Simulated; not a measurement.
# CH₂B (quartet): one geometry, many settings at scale of all distances = 1.486

What do other methods and options give for CH₂B (quartet) at this geometry, and how long do they take?

Computed with an electronic-structure code, Gaussian basis. Level: the settings change from run to run.

15 further runs of the same task are left out: 13 that didn't finish, 2 set aside as unsound or not needed. Runs told in other sessions of the task aren't counted.

## (1) The geometry

The geometry derives from a PBE0/def2-TZVP stationary point (not a proven minimum). All distances are scaled together.

4 atoms, charge 0, spin multiplicity 4.

Atoms are counted from 1 here; the program's logs count them from 0.

No contacts short enough for the rule that draws bonds.

## (2) CCSD on ROHF/6-31G

in.yaml reads:

```yaml
crystal:
  periodic: [false, false, false]
  atoms:
    - {symbol: B, position_ang: [0.000000, 0.000000, 1.335665]}
    - {symbol: C, position_ang: [0.000000, 0.000000, -0.901368]}
    - {symbol: H, position_ang: [0.000000, -1.356278, -1.792675]}
    - {symbol: H, position_ang: [0.000000, 1.356278, -1.792675]}
basis:
  gaussian: {orbitals: 6-31G}
magnetization: {spin_polarized: false, initial_magnetization: 3}
correlation: {method: ccsd, electrons: outside_noble_gas}
```

Launch:

```console
$ dft run in.yaml --threads 1 --pin off --events-out ev --progress --plain --max-ram 2393MiB
```

Output (excerpt; [...] marks lines left out):

```text
Functional definition: HF
  name "HF"
  cite "Fock, Z. Phys. 61, 126 (1930) doi:10.1007/BF01340294"
  parent pbe
[...]
317 factors; integrals over basis functions are off by at most 2.9e-4 eV
[...]
mean field -1721.25718216 eV, -63.2550347344 hartree, gradient 4.2e-6 eV, S^2 3.750000; 15 other end points of the search recorded, 0 dependent functions left out
[...]
determinant -1721.25718216 eV, -63.2550347344 hartree, with singles and doubles -1725.77419116 eV, -63.4210317535 hartree
determinant -1721.07770534 eV, -63.2484390829 hartree, with singles and doubles -1725.52113632 eV, -63.4117321595 hartree
determinant -1720.00785239 eV, -63.2091227122 hartree, with singles and doubles -1724.31705547 eV, -63.3674830043 hartree
determinant -1718.73682871 eV, -63.1624134535 hartree, with singles and doubles -1723.14530180 eV, -63.3244218511 hartree
determinant -1718.19118933 eV, -63.1423615762 hartree, with singles and doubles -1722.76557873 eV, -63.3104672858 hartree
determinant -1717.88089163 eV, -63.1309583458 hartree, with singles and doubles -1722.27033946 eV, -63.2922675783 hartree
determinant -1721.25718216 eV, -63.2550347344 hartree, with singles and doubles -1725.77256351 eV, -63.4209719382 hartree
determinant -1721.07770534 eV, -63.2484390829 hartree, with singles and doubles -1725.51739112 eV, -63.4115945258 hartree
2 core orbitals not correlated: weight in the atoms' cores, before any rotation towards them, 1.000 or more for the frozen orbitals, at most 0.000 for the correlated occupied ones
reference -1721.25718216 eV, -63.2550347344 hartree; 6, 3 occupied and 14, 17 virtual orbitals, 317 factors
second order -3.00042042 eV of doubles, -0.10414773 eV of singles
cycle   1  -4.51538252 eV  change   -1.2e-6 eV  update   3.5e-6
WARN: the results are in doubt because among natural orbitals full CI differs from the method by -0.114 eV
Total energy: -1725.77256468 eV, -63.4209719814 hartree
In doubt: among natural orbitals full CI differs from the method by -0.114 eV
```

Wall time 1.4 s (1 thread of Arm Neoverse V1, shared host).

From the report: correlation -4.5154 eV; T1 0.060; largest double amplitude 0.09. Mind the lines of doubt at the end of the log.

## (3) CASCI(7,8)/6-31G

Edit in.yaml of step 2 so:

```diff
@@ -10,2 +10,3 @@
 magnetization: {spin_polarized: false, initial_magnetization: 3}
-correlation: {method: ccsd, electrons: outside_noble_gas}
+correlation: {active_space: {window: {electrons: 7, orbitals: 8}, fixed_orbitals: true}}
+output: {forces: true}
```

Launched as before.

Output (excerpt; [...] marks lines left out):

```text
Functional definition: HF
  name "HF"
  cite "Fock, Z. Phys. 61, 126 (1930) doi:10.1007/BF01340294"
  parent pbe
[...]
317 factors; integrals over basis functions are off by at most 2.9e-4 eV
[...]
mean field -1721.25718216 eV, -63.2550347344 hartree, gradient 4.2e-6 eV, S^2 3.750000; 12 other end points of the search recorded, 0 dependent functions left out
reference -1721.25718216 eV, -63.2550347344 hartree; 8, 5 occupied and 14, 17 virtual orbitals, 317 factors
state -1722.41583514 eV, -63.2976144459 hartree
[...]
Total energy: -1722.41583514 eV, -63.2976144459 hartree
Atom 0 at     0.000000     0.000000     1.335665 Å, force    -0.000000     0.000000    -2.231329 eV/Å
Atom 1 at     0.000000     0.000000    -0.901368 Å, force    -0.000000    -0.000000    -2.459811 eV/Å
Atom 2 at     0.000000    -1.356278    -1.792675 Å, force     0.000000     3.297565     2.345570 eV/Å
Atom 3 at     0.000000     1.356278    -1.792675 Å, force     0.000000    -3.297565     2.345570 eV/Å
Dipole moment:    -0.000000    -0.000000     0.016827 e Å
```

It took 0.45 s on 1 thread of Arm Neoverse V1, shared host.

From the report: 402 determinants; active occupations 1.95, 1.94, 1.01, 1.00, 0.99, 0.04, 0.04, 0.04.

## (4) NEVPT2(3,5)/6-31G

Edit in.yaml of step 3 so:

```diff
@@ -10,3 +10,3 @@
 magnetization: {spin_polarized: false, initial_magnetization: 3}
-correlation: {active_space: {window: {electrons: 7, orbitals: 8}, fixed_orbitals: true}}
-output: {forces: true}
+correlation: {method: sc_nevpt2, electrons: outside_noble_gas, active_space: {window: {electrons: 3, orbitals: 5}, states: [{multiplicity: 4, weights: [1, 0.5, 1, 0.5]}]}}
+scf: {lower_state_search: off}
```

Same command.

Output (excerpt; [...] marks lines left out):

```text
Functional definition: HF
  name "HF"
  cite "Fock, Z. Phys. 61, 126 (1930) doi:10.1007/BF01340294"
  parent pbe
[...]
516 factors; integrals over basis functions are off by at most 8.5e-8 eV
[...]
mean field -1721.25727785 eV, -63.2550382511 hartree, gradient 4.2e-6 eV, S^2 3.750000; 0 other end points of the search recorded, 0 dependent functions left out
reference -1721.25727785 eV, -63.2550382511 hartree; 8, 5 occupied and 14, 17 virtual orbitals, 516 factors
state -1721.17102954 eV, -63.2518686839 hartree
state -1720.96878415 eV, -63.2444363029 hartree
state -1719.59939463 eV, -63.1941121663 hartree
state -1715.67493648 eV, -63.0498909893 hartree
state -1721.17102954 eV, -63.2518686839 hartree; corrected -1724.47582442 eV, -63.3733176559 hartree
state -1720.96878415 eV, -63.2444363029 hartree; corrected -1724.21356019 eV, -63.3636796230 hartree
state -1719.59939463 eV, -63.1941121663 hartree; corrected -1722.86087075 eV, -63.3139692029 hartree
state -1715.67493648 eV, -63.0498909893 hartree; corrected -1720.00523313 eV, -63.2090264561 hartree
Total energy: -1723.14869728 eV, -63.3245466328 hartree
Checks for a lower state left out: stability, starts, cluster_reference, orbital_swaps, neighbouring_geometries, increment
```

It took 0.27 s on 1 thread of Arm Neoverse V1, shared host.

From the report: 4 determinants; active occupations (of the averaged states) 1.00, 0.83, 0.50, 0.33, 0.33.

## (5) CCSD on UHF/6-31G*

in.yaml reads:

```yaml
crystal:
  periodic: [false, false, false]
  atoms:
    - {symbol: B, position_ang: [0.000000, 0.000000, 1.335665]}
    - {symbol: C, position_ang: [0.000000, 0.000000, -0.901368]}
    - {symbol: H, position_ang: [0.000000, -1.356278, -1.792675]}
    - {symbol: H, position_ang: [0.000000, 1.356278, -1.792675]}
basis:
  gaussian: {orbitals: "6-31G*"}
magnetization: {spin_polarized: true, initial_magnetization: 3}
correlation: {method: ccsd, electrons: valence, diis_vectors: 1}
accuracy: high
```

The command is unchanged.

Output (excerpt; [...] marks lines left out):

```text
Functional definition: HF
  name "HF"
  cite "Fock, Z. Phys. 61, 126 (1930) doi:10.1007/BF01340294"
  parent pbe
[...]
695 factors; integrals over basis functions are off by at most 2.9e-9 eV
[...]
mean field -1721.91662713 eV, -63.2792688901 hartree, gradient 9.9e-8 eV, S^2 4.031816; 28 other end points of the search recorded, 0 dependent functions left out
determinant -1721.91662713 eV, -63.2792688901 hartree, with singles and doubles -1727.10754035 eV, -63.4700314322 hartree
determinant -1721.75442015 eV, -63.2733078935 hartree, with singles and doubles -1726.87230978 eV, -63.4613868684 hartree
determinant -1721.74679518 eV, -63.2730276809 hartree, with singles and doubles -1726.87789962 eV, -63.4615922913 hartree
determinant -1720.56065993 eV, -63.2294380145 hartree, with singles and doubles -1725.76677387 eV, -63.4207591731 hartree
[...]
determinant -1721.74679518 eV, -63.2730276809 hartree, with singles and doubles -1726.88052124 eV, -63.4616886340 hartree
determinant -1721.89089058 eV, -63.2783230893 hartree, with singles and doubles -1727.12509223 eV, -63.4706764521 hartree
determinant -1721.89089058 eV, -63.2783230893 hartree, with singles and doubles -1727.12713697 eV, -63.4707515947 hartree
2 core orbitals not correlated: weight in the atoms' cores, before any rotation towards them, 1.000 or more for the frozen orbitals, at most 0.000 for the correlated occupied ones
reference -1721.89089058 eV, -63.2783230893 hartree; 6, 3 occupied and 26, 29 virtual orbitals, 695 factors
second order -3.89159016 eV of doubles, -0.00000000 eV of singles
cycle   1  -5.23624887 eV  change   -2.5e-6 eV  update   3.0e-6
[...]
cycle  27  -5.23625040 eV  change  -1.6e-10 eV  update  4.2e-10
WARN: the results are in doubt because among natural orbitals full CI differs from the method by -0.089 eV
Total energy: -1727.12714099 eV, -63.4707517424 hartree
In doubt: among natural orbitals full CI differs from the method by -0.089 eV
```

Run time: 10 s. Hardware: 1 thread of Arm Neoverse V1, shared host.

From the report: ⟨S²⟩ of the determinant 3.873 (pure quartet: 3.75); correlation -5.2363 eV; T1 0.038; largest double amplitude 0.09. Mind the lines of doubt at the end of the log.

## (6) NEVPT2(5,6)/6-31G

in.yaml reads:

```yaml
crystal:
  periodic: [false, false, false]
  atoms:
    - {symbol: B, position_ang: [0.000000, 0.000000, 1.335665]}
    - {symbol: C, position_ang: [0.000000, 0.000000, -0.901368]}
    - {symbol: H, position_ang: [0.000000, -1.356278, -1.792675]}
    - {symbol: H, position_ang: [0.000000, 1.356278, -1.792675]}
basis:
  gaussian: {orbitals: 6-31G}
magnetization: {spin_polarized: false, initial_magnetization: 3}
correlation: {method: sc_nevpt2, electrons: outside_noble_gas, active_space: {window: {electrons: 5, orbitals: 6}}}
output: {forces: true}
```

Same command.

Output (excerpt; [...] marks lines left out):

```text
Functional definition: HF
  name "HF"
  cite "Fock, Z. Phys. 61, 126 (1930) doi:10.1007/BF01340294"
  parent pbe
[...]
317 factors; integrals over basis functions are off by at most 2.9e-4 eV
[...]
mean field -1721.25718216 eV, -63.2550347344 hartree, gradient 4.2e-6 eV, S^2 3.750000; 12 other end points of the search recorded, 0 dependent functions left out
reference -1721.25718216 eV, -63.2550347344 hartree; 8, 5 occupied and 14, 17 virtual orbitals, 317 factors
state -1722.37256644 eV, -63.2960243506 hartree
state -1722.37256644 eV, -63.2960243506 hartree; corrected -1724.60172885 eV, -63.3779445583 hartree
[...]
WARN: the results are in doubt because the forces break the atoms' symmetry
Total energy: -1724.60172885 eV, -63.3779445583 hartree
Atom 0 at     0.000000     0.000000     1.335665 Å, force    -0.000000     0.004535    -2.735910 eV/Å
Atom 1 at     0.000000     0.000000    -0.901368 Å, force     0.000000     0.619040    -2.106721 eV/Å
Atom 2 at     0.000000    -1.356278    -1.792675 Å, force     0.000000     3.134342     2.212677 eV/Å
Atom 3 at     0.000000     1.356278    -1.792675 Å, force    -0.000000    -3.757917     2.629953 eV/Å
Dipole moment:     0.000000    -0.008223     0.020421 e Å
In doubt: the forces break the atoms' symmetry
```

It took 1.6 s on 1 thread of Arm Neoverse V1, shared host.

From the report: 55 determinants; active occupations 1.90, 1.00, 1.00, 1.00, 0.09, 0.01. Mind the lines of doubt at the end of the log.

## (7) CCSDT on ROHF/def2-mTZVP

Edit in.yaml of step 6 so:

```diff
@@ -8,5 +8,5 @@
 basis:
-  gaussian: {orbitals: 6-31G}
+  gaussian: {orbitals: def2-mTZVP, fitting: {mean_field: def2-universal-jkfit}}
 magnetization: {spin_polarized: false, initial_magnetization: 3}
-correlation: {method: sc_nevpt2, electrons: outside_noble_gas, active_space: {window: {electrons: 5, orbitals: 6}}}
-output: {forces: true}
+correlation: {method: ccsdt, electrons: outside_noble_gas}
+scf: {lower_state_search: full}
```

Launched as before.

Output (excerpt; [...] marks lines left out):

```text
Functional definition: HF
  name "HF"
  cite "Fock, Z. Phys. 61, 126 (1930) doi:10.1007/BF01340294"
  parent pbe
[...]
186 factors; integrals over basis functions are off by at most 9.6e-1 eV
[...]
mean field -1721.96551897 eV, -63.2810656321 hartree, gradient 2.3e-6 eV, S^2 3.750000; 21 other end points of the search recorded, 0 dependent functions left out
[...]
determinant -1721.96551897 eV, -63.2810656321 hartree, with singles and doubles -1727.80161574 eV, -63.4955382325 hartree
determinant -1721.78107356 eV, -63.2742873883 hartree, with singles and doubles -1727.55246065 eV, -63.4863819516 hartree
determinant -1720.74804734 eV, -63.2363243749 hartree, with singles and doubles -1726.49435777 eV, -63.4474973880 hartree
determinant -1719.50836579 eV, -63.1907669182 hartree, with singles and doubles -1725.34681365 eV, -63.4053259195 hartree
[...]
determinant -1719.04505630 eV, -63.1737406084 hartree, with singles and doubles -1726.15654122 eV, -63.4350828588 hartree
determinant -1718.73391108 eV, -63.1623062327 hartree, with singles and doubles -1724.67125275 eV, -63.3804995145 hartree
determinant -1721.96551897 eV, -63.2810656321 hartree, with singles and doubles -1727.80286526 eV, -63.4955841514 hartree
determinant -1721.78107356 eV, -63.2742873883 hartree, with singles and doubles -1727.55145288 eV, -63.4863449169 hartree
2 core orbitals not correlated: weight in the atoms' cores, before any rotation towards them, 1.000 or more for the frozen orbitals, at most 0.000 for the correlated occupied ones
reference -1721.96551897 eV, -63.2810656321 hartree; 6, 3 occupied and 36, 39 virtual orbitals, 186 factors
second order -4.33284339 eV of doubles, -0.16593999 eV of singles
cycle   1  -5.18268362 eV  change   -6.8e-1 eV  update   1.1e-1
[...]
cycle  25  -6.17842901 eV  change   -4.2e-7 eV  update   7.4e-7
Total energy: -1728.14394798 eV, -63.5081187102 hartree
```

Wall time 13 s (1 thread of Arm Neoverse V1, shared host).

From the report: correlation -6.1784 eV; T1 0.057; largest double amplitude 0.09.

## (8) The runs in one table

Where basis and cores are those of an earlier FCI/6-31G run (-1726.0093 eV), and the records show the same count of frozen orbitals and kind of state, the miss against it is given; a blank cell means that this couldn't be shown. † marks a result that the program doubts.

```
                                     level         correlated  functions  energy (eV)  from FCI (meV)    time
                      CCSD on ROHF/6-31G †  outside noble gas         22   -1725.7726           236.8   1.4 s
                          CASCI(7,8)/6-31G                            22   -1722.4158          3593.5  0.45 s
NEVPT2(3,5)/6-31G (mean of several states)  outside noble gas         22   -1723.1487                  0.27 s
                      CCSD on UHF/6-31G* †            valence         34   -1727.1271                    10 s
                       NEVPT2(5,6)/6-31G †  outside noble gas         22   -1724.6017          1407.6   1.6 s
                  CCSDT on ROHF/def2-mTZVP  outside noble gas         44   -1728.1439                    13 s
```

## (9) Summary of results

| quantity | value |
| --- | --- |
| runs | 6 |
| quickest | NEVPT2(3,5)/6-31G (mean of several states), 0.27 s |
| slowest | CCSDT on ROHF/def2-mTZVP, 13 s |

In words: Total energies in different bases, with other cores or another treatment of relativity can't be set against each other. CCSDT on ROHF/def2-mTZVP took 48 times as long as NEVPT2(3,5)/6-31G (mean of several states); the jobs differ in more than the method. Among the correlated runs with a miss given, it spans +237 to +1408 meV. Hartree-Fock, CASSCF and CASCI lack dynamic correlation by design.
